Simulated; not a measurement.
Problem. InAs (zinc blende, F-43m) is relaxed with PBEsol in a plane-wave PAW code. What lattice parameters of the conventional cell result?

Solution. a = 6.087 Å.

Problem. Is it a metal or does it have a gap at this level?

Solution. No gap at this level.

Measured, for comparison: gap (eV) 0.44 [E0, Γ; static lattice; as given in arXiv:2302.06325] against 0.00 (0.00 with spin–orbit coupling); a (Å) 6.047 [static lattice; 0 K; as given in Daniel Mejia-Rodriguez, S. B. Trickey, Physical review. B. (2018), arXiv:1807.09216] against 6.087. The calculation is for a static lattice.

The PBEsol relaxation kept the symmetry of its start. Scalar-relativistic: spin–orbit coupling is off unless named, which matters more the heavier the elements.

Potentials: the earlier of the program's two PAW sets. The files were generated under PBE; for other functionals the program regenerates the frozen cores, and for LDA and PBEsol the local potential too.
